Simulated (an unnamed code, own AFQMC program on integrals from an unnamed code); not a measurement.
**PH₃O₃ (triplet): AFQMC on the coupled-cluster ladder as a fragment species, def2-TZVP**

Aim: compute PH₃O₃ (triplet) with auxiliary-field quantum Monte Carlo on the same integrals as coupled cluster, and set the energies side by side.

Program: unnamed code, Gaussian basis, and an in-house AFQMC program on its integrals; all values are calculated. Level of theory: def2-TZVP, frozen cores. These are calculated values, not measurements.

Plan: PBE (unrestricted); r2SCAN (unrestricted); PBE0 (unrestricted); CCSD(T) on UHF; B3LYP (unrestricted); CCSD(T) on UHF; wB97M-V (unrestricted); B2PLYP (unrestricted); CCSD(T) on UHF; Phaseless AFQMC, CISD trial on UHF.

### 1 The system

The geometry is a PBE0/def2-SVP stationary point (not a proven minimum).

7 atoms, charge 0, spin multiplicity 3.

Atoms are counted from 1 here; the program's logs count them from 0.

Bond lengths: P1–O2 1.742 Å, P1–O3 1.696 Å, P1–O4 1.642 Å, O2–H5 0.967 Å, O3–H6 0.969 Å, O4–H7 0.967 Å. Angles: O2–P1–O3 166.9°, O2–P1–O4 94.9°, O3–P1–O4 98.1°, P1–O2–H5 109.6°, P1–O3–H6 109.7°, P1–O4–H7 107.6°.

### 2 PBE (unrestricted)

Input file in.yaml:

```yaml
crystal:
  periodic: [false, false, false]
  atoms:
    - {symbol: P, position_ang: [0.241351, 0.253415, -0.137785]}
    - {symbol: O, position_ang: [0.698711, -0.369559, 1.423568]}
    - {symbol: O, position_ang: [-0.048309, 1.186711, -1.523590]}
    - {symbol: O, position_ang: [-0.199651, -1.206579, -0.746853]}
    - {symbol: H, position_ang: [1.514762, 0.058284, 1.717033]}
    - {symbol: H, position_ang: [-0.959751, 1.514400, -1.512003]}
    - {symbol: H, position_ang: [0.021577, -1.878212, -0.087360]}
basis:
  gaussian: {orbitals: def2-TZVP}
magnetization: {spin_polarized: true, initial_magnetization: 2}
hamiltonian: {xc: {name: PBE}}
output: {orbitals: {seedname: orbitals}}
```

Command:

```bash
$ dft run in.yaml --threads 2 --pin off --events-out ev --progress --plain --max-ram 16640MiB --backend cpu
```

Output:

```text
Functional definition: PBE
  name "PBE"
  cite "Perdew, Burke & Ernzerhof, Phys. Rev. Lett. 77, 3865 (1996) doi:10.1103/PhysRevLett.77.3865"
  parent pbe
  parameter kappa = 0.804
  parameter beta = 0.06672455060314922
  exchange = pbe_x(kappa = kappa, mu = beta*pi^2/3)
  correlation = pbe_c(beta = beta)
855 factors; their error is unknown
mean field evaluation 1: about -15456.8118 eV, gradient 6.5e1 eV
mean field evaluation 2: about -15398.7527 eV, gradient 1.4e2 eV
mean field evaluation 4: about -15469.8118 eV, gradient 9.0e0 eV
mean field evaluation 8: about -15470.1330 eV, gradient 1.9e-1 eV
mean field evaluation 16: about -15470.1201 eV, gradient 1.3e-4 eV
mean field -15470.12011890 eV, -568.5164283455 hartree, gradient 1.7e-5 eV, S^2 2.003348; 0 other end points of the search recorded, 0 dependent functions left out
reference -15470.12015243 eV, -568.5164295778 hartree; 22, 20 occupied and 126, 128 virtual orbitals, 855 factors
Total energy: -15470.12015243 eV, -568.5164295778 hartree
```

Wall time 1.9 s (2 threads of AMD EPYC 7R13 (Zen 3), shared host); peak memory 6.2 GiB.

From the report: ⟨S²⟩ of the determinant 2.003 (pure triplet: 2.00).

### 3 r2SCAN (unrestricted)

in.yaml, as its differences from that of step 2:

```diff
@@ -13,3 +13,2 @@
 magnetization: {spin_polarized: true, initial_magnetization: 2}
-hamiltonian: {xc: {name: PBE}}
-output: {orbitals: {seedname: orbitals}}
+hamiltonian: {xc: {name: r2SCAN}}
```

The command is unchanged.

Output:

```text
Functional definition: r2SCAN
  name "r2SCAN"
  cite "Furness, Kaplan, Ning, Perdew & Sun, J. Phys. Chem. Lett. 11, 8208 (2020) doi:10.1021/acs.jpclett.0c02405"
  cite "Furness, Kaplan, Ning, Perdew & Sun, J. Phys. Chem. Lett. 11, 9248 (2020) doi:10.1021/acs.jpclett.0c03077"
  parent r2scan
  parameter k0 = 0.174
  parameter k1 = 0.065
  parameter a1 = 4.9479
  exchange = r2scan_x(k0 = k0, k1 = k1, a1 = a1)
  correlation = r2scan_c
855 factors; their error is unknown
mean field evaluation 1: about -15465.8296 eV, gradient 6.0e1 eV
mean field evaluation 2: about -15431.4363 eV, gradient 1.1e2 eV
mean field evaluation 4: about -15477.1020 eV, gradient 4.7e0 eV
mean field evaluation 8: about -15477.1905 eV, gradient 1.9e-1 eV
mean field evaluation 16: about -15477.1793 eV, gradient 3.2e-4 eV
mean field -15477.17926769 eV, -568.7758472786 hartree, gradient 2.7e-5 eV, S^2 2.007923; 0 other end points of the search recorded, 0 dependent functions left out
reference -15477.17927795 eV, -568.7758476556 hartree; 22, 20 occupied and 126, 128 virtual orbitals, 855 factors
Total energy: -15477.17927795 eV, -568.7758476556 hartree
```

It took 3.4 s on 2 threads of AMD EPYC 7R13 (Zen 3), shared host; peak memory 6.2 GiB.

From the report: ⟨S²⟩ of the determinant 2.008 (pure triplet: 2.00).

### 4 PBE0 (unrestricted)

in.yaml, as its differences from that of step 3:

```diff
@@ -13,2 +13,3 @@
 magnetization: {spin_polarized: true, initial_magnetization: 2}
-hamiltonian: {xc: {name: r2SCAN}}
+hamiltonian: {xc: {name: PBE0}}
+output: {orbitals: {seedname: orbitals}}
```

Same command.

Output:

```text
Functional definition: PBE0
  name "PBE0"
  cite "Adamo & Barone, J. Chem. Phys. 110, 6158 (1999) doi:10.1063/1.478522"
  cite "Perdew, Burke & Ernzerhof, Phys. Rev. Lett. 77, 3865 (1996) doi:10.1103/PhysRevLett.77.3865"
  parent pbe
  parameter a = 0.25
  parameter kappa = 0.804
  parameter beta = 0.06672455060314922
  exchange = (1 - a)*pbe_x(kappa = kappa, mu = beta*pi^2/3) + a*exact_x
  correlation = pbe_c(beta = beta)
867 factors; their error is unknown
mean field evaluation 1: about -15461.4771 eV, gradient 5.4e1 eV
mean field evaluation 2: about -15445.5997 eV, gradient 8.5e1 eV
mean field evaluation 4: about -15470.5807 eV, gradient 2.1e0 eV
mean field evaluation 8: about -15470.6182 eV, gradient 2.4e-1 eV
mean field evaluation 16: about -15470.6183 eV, gradient 2.4e-5 eV
mean field -15470.61828813 eV, -568.5347357271 hartree, gradient 2.4e-5 eV, S^2 2.006343; 0 other end points of the search recorded, 0 dependent functions left out
reference -15470.61831322 eV, -568.5347366491 hartree; 22, 20 occupied and 126, 128 virtual orbitals, 867 factors
Total energy: -15470.61831322 eV, -568.5347366491 hartree
```

It took 2.5 s on 2 threads of AMD EPYC 7R13 (Zen 3), shared host; peak memory 6.2 GiB.

From the report: ⟨S²⟩ of the determinant 2.006 (pure triplet: 2.00).

### 5 CCSD(T) on UHF

in.yaml, as its differences from that of step 4:

```diff
@@ -13,3 +13,2 @@
 magnetization: {spin_polarized: true, initial_magnetization: 2}
-hamiltonian: {xc: {name: PBE0}}
-output: {orbitals: {seedname: orbitals}}
+correlation: {method: ccsd_t, electrons: outside_noble_gas, hamiltonian_folder: ham}
```

Command:

```bash
$ dft run in.yaml --threads 2 --pin off --events-out ev --progress --plain --max-ram 49920MiB --backend cuda --devices 0, --max-vram 37GiB
```

Output (excerpt; [...] marks lines left out):

```text
Functional definition: HF
  name "HF"
  cite "Fock, Z. Phys. 61, 126 (1930) doi:10.1007/BF01340294"
  parent pbe
[...]
982 factors; integrals over basis functions are off by at most 1.3e-3 eV
[...]
mean field -15432.99269590 eV, -567.1520207163 hartree, gradient 2.8e-6 eV, S^2 2.023258; 0 other end points of the search recorded, 0 dependent functions left out
8 core orbitals not correlated: weight in the atoms' cores, before any rotation towards them, 1.000 or more for the frozen orbitals, at most 0.000 for the correlated occupied ones
reference -15432.99269590 eV, -567.1520207163 hartree; 14, 12 occupied and 126, 128 virtual orbitals, 982 factors
second order -22.94314633 eV of doubles, -0.00000000 eV of singles
cycle   1  -22.66063091 eV  change    2.8e-1 eV  update   1.1e-1
[...]
cycle  12  -23.35384044 eV  change   -9.2e-7 eV  update   1.2e-5
perturbative correction -0.89765988 eV, -0.0329883921 hartree
Total energy: -15457.24419623 eV, -568.0432469149 hartree
```

It took 8.5 s on 1 × NVIDIA H100 80GB HBM3 with 2 threads of AMD EPYC 7R13 (Zen 3), shared host; peak host memory 6.2 GiB.

From the report: ⟨S²⟩ of the determinant 2.023 (pure triplet: 2.00); correlation -24.2515 eV; T1 0.017; largest double amplitude 0.01.

This run also writes the integrals to the folder ham.

### 6 B3LYP (unrestricted)

in.yaml, as its differences from that of step 5:

```diff
@@ -13,2 +13,2 @@
 magnetization: {spin_polarized: true, initial_magnetization: 2}
-correlation: {method: ccsd_t, electrons: outside_noble_gas, hamiltonian_folder: ham}
+hamiltonian: {xc: {name: B3LYP}}
```

Command:

```bash
$ dft run in.yaml --threads 2 --pin off --events-out ev --progress --plain --max-ram 16640MiB --backend cpu
```

Output (excerpt; [...] marks lines left out):

```text
Functional definition: B3LYP
  name "B3LYP"
  cite "Stephens, Devlin, Chabalowski & Frisch, J. Phys. Chem. 98, 11623 (1994) doi:10.1021/j100096a001"
  cite "Becke, Phys. Rev. A 38, 3098 (1988) doi:10.1103/PhysRevA.38.3098"
  cite "Lee, Yang & Parr, Phys. Rev. B 37, 785 (1988) doi:10.1103/PhysRevB.37.785"
  cite "Vosko, Wilk & Nusair, Can. J. Phys. 58, 1200 (1980) doi:10.1139/p80-159"
[...]
867 factors; their error is unknown
[...]
mean field -15481.07551048 eV, -568.9190315601 hartree, gradient 2.6e-5 eV, S^2 2.005497; 0 other end points of the search recorded, 0 dependent functions left out
reference -15481.07572486 eV, -568.9190394385 hartree; 22, 20 occupied and 126, 128 virtual orbitals, 867 factors
Total energy: -15481.07572486 eV, -568.9190394385 hartree
```

Run time: 2.3 s. Hardware: 2 threads of AMD EPYC 7R13 (Zen 3), shared host; peak memory 6.2 GiB.

From the report: ⟨S²⟩ of the determinant 2.005 (pure triplet: 2.00).

### 7 CCSD(T) on UHF

in.yaml, as its differences from that of step 6:

```diff
@@ -11,4 +11,4 @@
 basis:
-  gaussian: {orbitals: def2-TZVP}
+  gaussian: {orbitals: def2-TZVPP}
 magnetization: {spin_polarized: true, initial_magnetization: 2}
-hamiltonian: {xc: {name: B3LYP}}
+correlation: {method: ccsd_t, electrons: outside_noble_gas}
```

Command:

```bash
$ dft run in.yaml --threads 2 --pin off --events-out ev --progress --plain --max-ram 49920MiB --backend cuda --devices 0, --max-vram 37GiB
```

Output (excerpt; [...] marks lines left out):

```text
Functional definition: HF
  name "HF"
  cite "Fock, Z. Phys. 61, 126 (1930) doi:10.1007/BF01340294"
  parent pbe
[...]
1101 factors; integrals over basis functions are off by at most 9.3e-4 eV
[...]
mean field -15433.12877046 eV, -567.1570213641 hartree, gradient 2.3e-6 eV, S^2 2.023341; 0 other end points of the search recorded, 0 dependent functions left out
8 core orbitals not correlated: weight in the atoms' cores, before any rotation towards them, 1.000 or more for the frozen orbitals, at most 0.000 for the correlated occupied ones
reference -15433.12877046 eV, -567.1570213641 hartree; 14, 12 occupied and 155, 157 virtual orbitals, 1101 factors
second order -23.27645979 eV of doubles, -0.00000000 eV of singles
cycle   1  -22.95322401 eV  change    3.2e-1 eV  update   1.1e-1
[...]
cycle  12  -23.65396273 eV  change   -5.6e-6 eV  update   1.3e-5
perturbative correction -0.92941035 eV, -0.0341552006 hartree
Total energy: -15457.71214354 eV, -568.0604436617 hartree
```

Wall time 7 s (1 × NVIDIA H100 80GB HBM3 with 2 threads of AMD EPYC 7R13 (Zen 3), shared host); peak host memory 6.2 GiB.

From the report: ⟨S²⟩ of the determinant 2.023 (pure triplet: 2.00); correlation -24.5834 eV; T1 0.017; largest double amplitude 0.01.

### 8 wB97M-V (unrestricted)

in.yaml, as its differences from that of step 7:

```diff
@@ -11,4 +11,5 @@
 basis:
-  gaussian: {orbitals: def2-TZVPP}
+  gaussian: {orbitals: def2-TZVP}
 magnetization: {spin_polarized: true, initial_magnetization: 2}
-correlation: {method: ccsd_t, electrons: outside_noble_gas}
+hamiltonian: {xc: {name: wB97M-V}}
+output: {orbitals: {seedname: orbitals}}
```

Command:

```bash
$ dft run in.yaml --threads 2 --pin off --events-out ev --progress --plain --max-ram 16640MiB --backend cpu
```

Output (excerpt; [...] marks lines left out):

```text
Functional definition: wB97M-V
  name "wB97M-V"
  cite "Mardirossian & Head-Gordon, J. Chem. Phys. 144, 214110 (2016) doi:10.1063/1.4952647"
  cite "Becke, J. Chem. Phys. 107, 8554 (1997) doi:10.1063/1.475007"
  cite "Vydrov & Van Voorhis, J. Chem. Phys. 133, 244103 (2010) doi:10.1063/1.3521275"
  # Of w^i u^j: cxij and so on, Table III.
[...]
  gx(w, u) = 1 - cx + cx01*u + cx10*w
  gss(w, u) = css00 + css04*u^4 + css10*w + css20*w^2 + css43*w^4*u^3
  gos(w, u) = cos00 + cos10*w + (cos20 + cos21*u)*w^2 + (cos60 + cos61*u)*w^6
[...]
      + integral(e_c_pw_mod_opposite_spin*gos(b97_w_opposite, b97_u_opposite)) + vv10(b, c)
855 factors; their error is unknown
189 factors; integrals over basis functions are off by at most 1.0e-5 eV
[...]
mean field -15478.02371883 eV, -568.8068802857 hartree, gradient 1.4e-5 eV, S^2 2.004987; 0 other end points of the search recorded, 0 dependent functions left out
reference -15478.02375467 eV, -568.8068816030 hartree; 22, 20 occupied and 126, 128 virtual orbitals, 855 factors
Total energy: -15478.02375467 eV, -568.8068816030 hartree
```

It took 8 s on 2 threads of AMD EPYC 7R13 (Zen 3), shared host; peak memory 6.2 GiB.

From the report: ⟨S²⟩ of the determinant 2.005 (pure triplet: 2.00).

### 9 B2PLYP (unrestricted)

in.yaml, as its differences from that of step 8:

```diff
@@ -13,3 +13,3 @@
 magnetization: {spin_polarized: true, initial_magnetization: 2}
-hamiltonian: {xc: {name: wB97M-V}}
-output: {orbitals: {seedname: orbitals}}
+hamiltonian: {xc: {name: B2PLYP}}
+correlation: {electrons: outside_noble_gas}
```

Launched as before.

Output (excerpt; [...] marks lines left out):

```text
Functional definition: B2PLYP
  name "B2PLYP"
  cite "Grimme, J. Chem. Phys. 124, 034108 (2006) doi:10.1063/1.2148954"
  cite "Becke, Phys. Rev. A 38, 3098 (1988) doi:10.1103/PhysRevA.38.3098"
  cite "Lee, Yang & Parr, Phys. Rev. B 37, 785 (1988) doi:10.1103/PhysRevB.37.785"
[...]
982 factors; integrals over basis functions are off by at most 1.3e-3 eV
[...]
mean field -15465.64381848 eV, -568.3519273392 hartree, gradient 6.1e-6 eV, S^2 2.012287; 0 other end points of the search recorded, 0 dependent functions left out
8 core orbitals not correlated: weight in the atoms' cores, before any rotation towards them, 1.000 or more for the frozen orbitals, at most 0.000 for the correlated occupied ones
reference -15465.64395361 eV, -568.3519323051 hartree; 14, 12 occupied and 126, 128 virtual orbitals, 982 factors
second order -27.92264213 eV of doubles, -0.00000000 eV of singles
Total energy: -15473.18306698 eV, -568.6289896114 hartree
```

Wall time 4 s (2 threads of AMD EPYC 7R13 (Zen 3), shared host); peak memory 6.2 GiB.

From the report: ⟨S²⟩ of the determinant 2.012 (pure triplet: 2.00).

### 10 CCSD(T) on UHF

in.yaml, as its differences from that of step 9:

```diff
@@ -11,5 +11,4 @@
 basis:
-  gaussian: {orbitals: def2-TZVP}
+  gaussian: {orbitals: "def2-QZVPP.json"}
 magnetization: {spin_polarized: true, initial_magnetization: 2}
-hamiltonian: {xc: {name: B2PLYP}}
-correlation: {electrons: outside_noble_gas}
+correlation: {method: ccsd_t, electrons: outside_noble_gas}
```

Command:

```bash
$ dft run in.yaml --threads 2 --pin off --events-out ev --progress --plain --max-ram 49920MiB --backend cuda --devices 0, --max-vram 37GiB
```

Output (excerpt; [...] marks lines left out):

```text
Functional definition: HF
  name "HF"
  cite "Fock, Z. Phys. 61, 126 (1930) doi:10.1007/BF01340294"
  parent pbe
[...]
2046 factors; integrals over basis functions are off by at most 7.8e-4 eV
[...]
mean field -15433.72281341 eV, -567.1788520396 hartree, gradient 3.7e-6 eV, S^2 2.023732; 0 other end points of the search recorded, 0 dependent functions left out
8 core orbitals not correlated: weight in the atoms' cores, before any rotation towards them, 1.000 or more for the frozen orbitals, at most 0.000 for the correlated occupied ones
reference -15433.72281341 eV, -567.1788520396 hartree; 14, 12 occupied and 309, 311 virtual orbitals, 2046 factors
second order -25.22312333 eV of doubles, -0.00000000 eV of singles
cycle   1  -24.63148262 eV  change    5.9e-1 eV  update   1.1e-1
[...]
cycle  12  -25.36302536 eV  change   -1.4e-5 eV  update   1.4e-5
perturbative correction -1.07712569 eV, -0.0395836391 hartree
Total energy: -15460.16296446 eV, -568.1505096691 hartree
```

Wall time 22 s (1 × NVIDIA H100 80GB HBM3 with 2 threads of AMD EPYC 7R13 (Zen 3), shared host); peak host memory 6.2 GiB.

From the report: ⟨S²⟩ of the determinant 2.024 (pure triplet: 2.00); correlation -26.4402 eV; T1 0.017; largest double amplitude 0.01.

### 11 Phaseless AFQMC, CISD trial on UHF

It reads the integrals that the CCSD(T) run on this determinant wrote.

Command:

```bash
$ afqmc ham --method phaseless --trial cisd --walkers 400 --populations 10 --least-time 60 --time-step 0.005 --steps-per-block 50 --equilibration-blocks 28 --max-blocks 4000 --target-error 0.0003 --factor-cut 1e-05 --start spin_pure --seed 2720 --release-times 0.21,0.42,0.63,0.9 --release-step 0.03 --release-every 5 --taylor-order 6
```

Output:

```text
orbitals 140  electrons 14 12  factors 980 of 982
reference energy -567.15202072 Eh
CCSD correlation -0.85823847 Eh in 14 cycles, weight of the determinant in the CISD state 0.7992
energy of the start -568.006689 Eh
 block  time / (1/Eh)  mean weight  energy / Eh
     1     0.250  0.9978  -567.990887
     2     0.500  1.0001  -568.012915
     3     0.750  1.0018  -568.031876
     4     1.000  0.9980  -568.028222
     5     1.250  1.0019  -568.028081
     6     1.500  0.9998  -568.037775
     7     1.750  0.9995  -568.034471
     8     2.000  1.0012  -568.034956
     9     2.250  0.9999  -568.038975
    10     2.500  0.9997  -568.040428
    13     3.250  0.9985  -568.048753
    19     4.750  1.0002  -568.036778
    25     6.250  0.9987  -568.039599
    31     7.750  1.0003  -568.038847
    37     9.250  1.0027  -568.046994
    43    10.750  0.9988  -568.041431
    49    12.250  0.9975  -568.048348
    55    13.750  0.9975  -568.043316
    61    15.250  0.9996  -568.041881
    67    16.750  0.9993  -568.048896
    73    18.250  0.9991  -568.036550
    79    19.750  0.9995  -568.045996
    85    21.250  1.0006  -568.029010
    91    22.750  1.0016  -568.040512
    97    24.250  1.0027  -568.047650
   103    25.750  1.0000  -568.039195
   109    27.250  1.0009  -568.053306
   115    28.750  1.0016  -568.042506
   121    30.250  0.9996  -568.045841
   127    31.750  0.9979  -568.046361
   133    33.250  0.9969  -568.041891
   139    34.750  0.9996  -568.052245
   145    36.250  1.0015  -568.048962
   151    37.750  0.9979  -568.042525
   157    39.250  0.9988  -568.043333
   163    40.750  0.9986  -568.032283
   169    42.250  0.9988  -568.046122
   175    43.750  1.0031  -568.050241
   181    45.250  1.0016  -568.045918
   187    46.750  0.9976  -568.050603
   193    48.250  0.9973  -568.051939
   199    49.750  1.0021  -568.038447
   205    51.250  0.9985  -568.042818
   211    52.750  1.0036  -568.043204
   217    54.250  1.0019  -568.035997
   223    55.750  1.0002  -568.037243
   229    57.250  1.0017  -568.058081
   235    58.750  0.9977  -568.049584
   241    60.250  1.0014  -568.038118
   247    61.750  0.9998  -568.048953
   253    63.250  1.0016  -568.044337
   259    64.750  0.9997  -568.052272
   265    66.250  1.0005  -568.031158
   271    67.750  0.9986  -568.048846
   277    69.250  0.9999  -568.046171
error from the spread of 10 populations
released: time / (1/Eh)  energy / Eh  error  mean overlap
  0.21  -568.045168  0.000922  0.9861
  0.42  -568.047015  0.000917  0.9652
  0.63  -568.047259  0.001764  0.9524
  0.90  -568.045697  0.001222  0.9567
energy -568.044547 +/- 0.000502 Eh
```

Hardware: 1 × NVIDIA H100 80GB HBM3 with 4 threads of AMD EPYC 7R13 (Zen 3), shared host.

Energy -15457.2796 ± 0.0136 eV. Caveats: constraint bias not in the error; error above the target.

### 12 All levels side by side

On the UHF determinant, counted from CCSD(T) (a yardstick, not exact):

| level | energy (eV) | from CCSD(T) (kJ/mol) | statistical error (kJ/mol) |
| --- | --- | --- | --- |
| HF | -15432.9927 | +2339.9 |  |
| MP2 | -15455.9358 | +126.2 |  |
| CCSD | -15456.3465 | +86.6 |  |
| CCSD(T) | -15457.2442 | 0.0 |  |
| Phaseless AFQMC, CISD trial, step 0.005, 400 walkers | -15457.2796 | -3.4 | 1.3 |

The functionals' totals stand on their own zeros and serve differences with other points: PBE -15470.120 eV; r2SCAN -15477.179 eV; PBE0 -15470.618 eV; B3LYP -15481.076 eV; wB97M-V -15478.024 eV; B2PLYP -15473.183 eV.

### 13 Results

| quantity | value |
| --- | --- |
| Phaseless AFQMC, CISD trial on UHF from CCSD(T) | -3.4 ± 1.3 kJ/mol |

**Reading.** On UHF the phaseless walk with the CISD trial lies -3.4 kJ/mol from CCSD(T), within three error bars. Error bars are statistical and leave out the constraint, the time step and what remains of the start.
